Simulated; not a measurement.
Formation enthalpy of some silicides and borides

Method: LDA (unnamed code, PAW). References are measured values at room or unstated temperature, uncorrected unless marked, so that the deviations hold thermal and zero-point effects besides the level's error. The table is a random draw of 10 from 11 solids with such references.

Values in eV/atom.

```json
[
 {"solid": "fluorite CoSi2", "reference": "-0.362", "LDA": "-0.621", "deviation (eV/atom)": "-0.259"},
 {"solid": "antifluorite Mg2Si", "reference": "-0.269", "LDA": "-0.173", "deviation (eV/atom)": "+0.096"},
 {"solid": "A15 V3Si (cubic form, which distorts at low temperature)", "reference": "-0.481", "LDA": "-0.512", "deviation (eV/atom)": "-0.031"},
 {"solid": "B20 (FeSi-type) CoSi", "reference": "-0.511", "LDA": "-0.769", "deviation (eV/atom)": "-0.258"},
 {"solid": "B20 (FeSi-type) RuSi", "reference": "-0.602", "LDA": "-0.695", "deviation (eV/atom)": "-0.093"},
 {"solid": "ZrSi2 (Cmcm, No. 63)", "reference": "-0.625", "LDA": "-0.761", "deviation (eV/atom)": "-0.136"},
 {"solid": "C11b WSi2", "reference": "-0.283", "LDA": "-0.439", "deviation (eV/atom)": "-0.156"},
 {"solid": "C11b MoSi2", "reference": "-0.496", "LDA": "-0.589", "deviation (eV/atom)": "-0.093"},
 {"solid": "B20 (FeSi-type) MnSi", "reference": "-0.408", "LDA": "-0.516", "deviation (eV/atom)": "-0.108"},
 {"solid": "A15 Mo3Si", "reference": "-0.324", "LDA": "-0.368", "deviation (eV/atom)": "-0.044"}
]
```

Over these 10 solids the mean deviation is -0.108 eV/atom, the mean absolute deviation 0.127 eV/atom (median 0.102 eV/atom), and the worst case fluorite CoSi2 at -0.259 eV/atom; the value is below the reference in 9 of 10 cases. Over all 11, from unrounded values, the mean deviation is -0.126 eV/atom and the mean absolute deviation 0.144 eV/atom (median 0.107 eV/atom).

Spin–orbit coupling is left out, also for the solids with elements from indium on (C11b WSi2); its size isn't shown.

Formation is from the elements' reference phases, gases as molecules.

Differences are worked out from the printed values.

The solid named is at each level's own relaxed cell; a reference phase can be a single point on another level's cell. Caveats: symmetry holds this phase in the static calculation, where it need not be a minimum (A15 V3Si); the magnetic order was assumed, not searched for or taken from measurement (B20 (FeSi-type) MnSi); the relaxation could not lower the start's symmetry, so the cell can be a saddle point above a distorted one (ZrSi2). The unnamed code's density-functional and Hartree–Fock values are scalar-relativistic unless marked +SOC, with PAW data made under PBE.

Run without spin polarisation: B20 (FeSi-type) CoSi, B20 (FeSi-type) RuSi, ZrSi2, C11b WSi2, C11b MoSi2.

Density-functional runs with spin start from parallel moments for B20 (FeSi-type) MnSi.

Not in this set, of the silicides and borides with a reference value in our tables and a result at some level: 30 for no value at LDA (not run, a failed fit, an unstable or unbound cell, or a value held back for tests); 12 for a reference of another kind, counted apart; 4 for a doubt noted on the run at LDA; 2 for a run that ended without the magnetic order (LDA); 1 for a run that failed a test (LDA). These can be a level's best or worst cases. At least 8 more with a reference value are held back for tests. Solids without a released value at any level aren't counted. Sums of energies from LAMMPS, tight-binding programs and other DFT programs aren't taken. Layered and molecular crystals are counted apart.

References as tabulated in Wang et al. (2021), doi:10.1038/s41598-021-94550-5; the CRC Handbook.
